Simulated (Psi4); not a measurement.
**C3H3NO (isoxazole) at HSE06/def2-SVP**

What is the energy change on altering one bond length of C3H3NO (isoxazole) at HSE06/def2-SVP? 

The results are computed with Psi4 1.11.

2 further runs of the same task are left out: 2 set aside as unsound or not needed.

**Measured values to compare with.**

From NIST CCCBDB, for the gas: dipole moment 2.9 D.

The results are compared with them further down.

## Step 1: The system as given

C3H3NO: 8 atoms, total charge 0, spin state singlet. As SMILES, `c1cnoc1`. Geometry: relaxed at PBE0-D4/def2-TZVP.

Bond lengths: C1–C2 1.416 Å, C2–N3 1.302 Å, N3–O4 1.373 Å, C1–C5 1.352 Å, O4–C5 1.333 Å, C1–H6 1.076 Å, C2–H7 1.080 Å, C5–H8 1.079 Å. Some angles: C1–C2–N3 112.0°, C2–C1–C5 102.7°, C2–N3–O4 105.7°, N3–O4–C5 109.2°, C1–C5–O4 110.4°, C1–C2–H7 129.0°, N3–C2–H7 119.0°, C2–C1–H6 128.9°, C5–C1–H6 128.4°, C1–C5–H8 133.5°.

## Step 2: The energy at HSE06/def2-SVP

Input file job.json:

```json
{
  "schema_name": "qcschema_input",
  "schema_version": 1,
  "molecule": {
    "schema_name": "qcschema_molecule",
    "schema_version": 2,
    "symbols": ["C", "C", "N", "O", "C", "H", "H", "H"],
    "geometry": [-0.84765555, 0.61212009, 1.04035092, 1.75818229, 0.00801244, 1.06848895, 2.49398495, -1.00476738, -1.05034757, 0.38134673, -1.10057649, -2.55190506, -1.57508672, -0.13929171, -1.29075853, -1.97797633, 1.45869849, 2.50422727, 3.12273463, 0.27750628, 2.56277098, -3.35552999, -0.11172061, -2.28282695],
    "molecular_charge": 0,
    "molecular_multiplicity": 1,
    "fix_symmetry": "c1"
  },
  "driver": "energy",
  "model": {
    "method": "hse06",
    "basis": "def2-SVP"
  },
  "keywords": {
    "puream": true,
    "e_convergence": 1e-09,
    "d_convergence": 1e-08,
    "scf_type": "pk",
    "dft_radial_points": 99,
    "dft_spherical_points": 590
  }
}
```

Launch:

```
$ psi4 --qcschema job.json -n 1 --memory 2200MB
```

stdout (excerpt; [...] marks lines left out):

```text
[...]
  Running in c1 symmetry.
[...]
  Nuclear repulsion =  163.234937957522419
[...]
  Multiplicity = 1
[...]
  Nalpha       = 18
  Nbeta        = 18
[...]
    Number of basis functions: 85
[...]
   @RKS iter   1:  -245.40096486139564    3.59247e-02   6.95365e-03 ADIIS/DIIS
[...]
   @RKS iter  12:  -245.59629302894083   -1.93268e-12   2.90566e-09 DIIS
[...]
    Orbital Energies [Eh]
    ---------------------
    Doubly Occupied:
       1A    -19.292889     2A    -14.423409     3A    -10.292688
       4A    -10.259083     5A    -10.236368     6A     -1.169228
       7A     -0.877788     8A     -0.807439     9A     -0.638615
      10A     -0.597387    11A     -0.553697    12A     -0.485564
      13A     -0.459436    14A     -0.424531    15A     -0.398970
      16A     -0.309476    17A     -0.306567    18A     -0.273832
[...]
  @RKS Final Energy:  -245.59629302894083
   => Energetics <=
    Nuclear Repulsion Energy =            163.2349379575224191
    One-Electron Energy =                -655.8248847413472049
    Two-Electron Energy =                 272.2770013493825445
    DFT Exchange-Correlation Energy =     -25.2833475944986574
    Empirical Dispersion Energy =           0.0000000000000000
    VV10 Nonlocal Energy =                  0.0000000000000000
    Total Energy =                       -245.5962930289408632
[...]
 Multipole Moments:
 ------------------------------------------------------------------------------------
     Multipole            Electronic (a.u.)      Nuclear  (a.u.)        Total (a.u.)
 ------------------------------------------------------------------------------------
 L = 1.  Multiply by 2.5417464519 to convert [e a0] to [Debye]
 Dipole X            :          0.9267503           -1.7646053           -0.8378549
 Dipole Y            :         -0.8770119            1.3282206            0.4512087
 Dipole Z            :         -1.6621402            2.3020241            0.6398838
 Magnitude           :                                                    1.1467526
[...]
```

The result, in JSON:

```text
{
 "driver": "energy",
 "model": {
  "method": "hse06",
  "basis": "def2-SVP"
 },
 "success": true,
 "return_result": -245.59629302894083,
 "properties": {
  "calcinfo_nbasis": 85,
  "calcinfo_nmo": 85,
  "calcinfo_nalpha": 18,
  "calcinfo_nbeta": 18,
  "calcinfo_natom": 8,
  "nuclear_repulsion_energy": 163.23493795752242,
  "return_energy": -245.59629302894083,
  "scf_one_electron_energy": -655.8248847413472,
  "scf_two_electron_energy": 272.27700134938254,
  "scf_xc_energy": -25.283347594498657,
  "scf_dipole_moment": [-0.8378549101132768, 0.4512087147363847, 0.6398838471219559],
  "scf_total_energy": -245.59629302894083,
  "scf_iterations": 12
 }
}
```

It took 50 s on 1 thread of AMD EPYC 7R43 (Zen 3), shared host; peak memory 1.3 GiB.

## Step 3: The distorted shape, same level

Input file input.json:

```json
{
 "schema_name": "qcschema_input",
 "schema_version": 1,
 "molecule": {
  "schema_name": "qcschema_molecule",
  "schema_version": 2,
  "symbols": ["C", "C", "N", "O", "C", "H", "H", "H"],
  "geometry": [-1.93927474, 0.39652879, -0.15505014, 0.6665631, -0.20757886, -0.12691212, 1.40236576, -1.22035868, -2.24574864, -0.71027246, -1.31616779, -3.74730612, -2.66670592, -0.35488301, -2.48615959, -3.06959553, 1.2431072, 1.3088262, 3.12273463, 0.27750628, 2.56277098, -4.44714918, -0.3273119, -3.47822802],
  "molecular_charge": 0,
  "molecular_multiplicity": 1,
  "fix_symmetry": "c1",
  "fix_com": true,
  "fix_orientation": true
 },
 "driver": "energy",
 "model": {
  "method": "hse06",
  "basis": "def2-SVP"
 },
 "keywords": {
  "reference": "rks",
  "puream": true,
  "e_convergence": 1e-09,
  "d_convergence": 1e-08,
  "scf_type": "pk",
  "dft_radial_points": 99,
  "dft_spherical_points": 590
 }
}
```

Launch:

```
$ psi4 --qcschema input.json -n 1 --memory 2200MB
```

stdout (excerpt; [...] marks lines left out):

```text
[...]
  Running in c1 symmetry.
[...]
  Nuclear repulsion =  160.535845581629872
[...]
  Multiplicity = 1
[...]
  Nalpha       = 18
  Nbeta        = 18
[...]
    Number of basis functions: 85
[...]
   @RKS iter   1:  -245.16750388971801    6.73040e-02   7.71514e-03 DIIS/ADIIS
[...]
   @RKS iter  13:  -245.45802001038172   -9.80549e-12   6.04869e-09 DIIS
[...]
    Orbital Energies [Eh]
    ---------------------
    Doubly Occupied:
       1A    -19.302699     2A    -14.431414     3A    -10.305500
       4A    -10.300886     5A    -10.247384     6A     -1.178330
       7A     -0.882479     8A     -0.815543     9A     -0.639736
      10A     -0.588233    11A     -0.541005    12A     -0.493120
      13A     -0.458043    14A     -0.411037    15A     -0.335078
      16A     -0.315582    17A     -0.303788    18A     -0.280462
[...]
  @RKS Final Energy:  -245.45802001038172
   => Energetics <=
    Nuclear Repulsion Energy =            160.5358455816298715
    One-Electron Energy =                -650.1998772357947018
    Two-Electron Energy =                 269.3502749833571102
    DFT Exchange-Correlation Energy =     -25.1442633395740209
    Empirical Dispersion Energy =           0.0000000000000000
    VV10 Nonlocal Energy =                  0.0000000000000000
    Total Energy =                       -245.4580200103817447
[...]
 Multipole Moments:
 ------------------------------------------------------------------------------------
     Multipole            Electronic (a.u.)      Nuclear  (a.u.)        Total (a.u.)
 ------------------------------------------------------------------------------------
 L = 1.  Multiply by 2.5417464519 to convert [e a0] to [Debye]
 Dipole X            :         22.9516299          -23.8961348           -0.9445049
 Dipole Y            :         19.3061021          -18.8741500            0.4319521
 Dipole Z            :         62.4417243          -61.9140514            0.5276729
 Magnitude           :                                                    1.1649510
[...]
```

The result, in JSON:

```text
{
 "driver": "energy",
 "model": {
  "method": "hse06",
  "basis": "def2-SVP"
 },
 "success": true,
 "return_result": -245.45802001038172,
 "properties": {
  "calcinfo_nbasis": 85,
  "calcinfo_nmo": 85,
  "calcinfo_nalpha": 18,
  "calcinfo_nbeta": 18,
  "calcinfo_natom": 8,
  "nuclear_repulsion_energy": 160.53584558162987,
  "return_energy": -245.45802001038172,
  "scf_one_electron_energy": -650.1998772357947,
  "scf_two_electron_energy": 269.3502749833571,
  "scf_xc_energy": -25.14426333957402,
  "scf_dipole_moment": [-0.9445049478434022, 0.4319521321307995, 0.5276728910343422],
  "scf_total_energy": -245.45802001038172,
  "scf_iterations": 13
 }
}
```

Wall time 51 s (1 thread of AMD EPYC 7R43 (Zen 3), shared host); peak memory 1.3 GiB.

## Step 4: Results

At HSE06/def2-SVP:

| quantity | value |
| --- | --- |
| first shape: total energy | -245.59629 Eh |
| first shape: dipole moment | 2.91 D |
| first shape: HOMO energy | -7.45 eV |
| first shape: LUMO energy | -0.75 eV |
| first shape: HOMO–LUMO gap | 6.70 eV |
| distorted shape: total energy | -245.45802 Eh |
| distorted shape: dipole moment | 2.96 D |
| distorted shape: HOMO energy | -7.63 eV |
| distorted shape: LUMO energy | -2.97 eV |
| distorted shape: HOMO–LUMO gap | 4.66 eV |
| energy change with the C2–H7 bond stretched from 1.080 to 1.944 Å | 3.763 eV |

With the C2–H7 bond stretched from 1.080 to 1.944 Å the energy rises by 3.76 eV (363 kJ/mol). The first shape isn't relaxed at this level, so the change isn't measured from a minimum. A restricted reference can't describe the breaking bond well at this length. Experiment gives 2.90 D for the dipole moment (NIST CCCBDB), so the computed value is 0.01 D (0.5 %) too high.
